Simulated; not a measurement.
Property card for Co2Si

Co2Si:
```
CELL_PARAMETERS angstrom
      4.80677     0.00000     0.00000
      0.00000     3.67132     0.00000
      0.00000     0.00000     6.96993
ATOMIC_POSITIONS crystal
  Si 0.30041 0.75000 0.60500
  Si 0.69959 0.25000 0.39500
  Si 0.19959 0.25000 0.10500
  Si 0.80041 0.75000 0.89500
  Co 0.96208 0.75000 0.21893
  Co 0.03792 0.25000 0.78107
  Co 0.53792 0.25000 0.71893
  Co 0.46208 0.75000 0.28107
  Co 0.82671 0.75000 0.56504
  Co 0.17329 0.25000 0.43496
  Co 0.67329 0.25000 0.06504
  Co 0.32671 0.75000 0.93496
```
The run is spin-polarised; directions of the spins, atom by atom: 0 0 0 0 ↑ ↑ ↑ ↑ 0 0 0 0.

Space group Pnma (No. 62); conventional cell a = 4.8068 Å, b = 3.6713 Å, c = 6.9699 Å, α = β = γ = 90.00°.

Method: plane-wave PAW PBEsol. Structure relaxed to zero pressure with the same functional. Other levels are named where they apply.

Cell and energy:

| Quantity | Value |
|---|---|
| Volume per atom | 10.25 Å³ |
| Density | 7.88 g/cm³ |
| Formation energy from the elements (no fitted shifts) | -537 meV/atom |

Electronic structure:

| Quantity | Result |
|---|---|
| Electronic character | metallic (no gap) |
| Density of states at the Fermi level | 0.85 states/eV per atom (mean over ±0.08 eV) |

Magnetism:

| Quantity | Value |
|---|---|
| Magnetic order | ferromagnetic |
| Net moment | 0.14 μB per atom |

Mechanics:

| Item | Value |
|---|---|
| Bulk modulus (Birch–Murnaghan fit) | 249 GPa |
| Pressure derivative B′ | 5.0 |

Measured values beside these (the calculation is for a static lattice, so differences also hold thermal and zero-point effects unless the basis says static lattice):

| quantity | measured | PBEsol | basis and source |
|---|---|---|---|
| ΔH_f (eV/atom) | -0.39 | -0.54 | room temperature; 298 K; as given in Amanda Wang, Ryan Kingsbury, Matthew McDermott et al., Scientific Reports (2021), doi:10.1038/s41598-021-94550-5 |

The PBEsol relaxation kept the symmetry of its start. Magnetic state: ferromagnetic, the only order run, not a proven ground state. The references are the lowest solids computed at this level, not always the standard phases.

Potentials: the later of the program's two PAW sets.
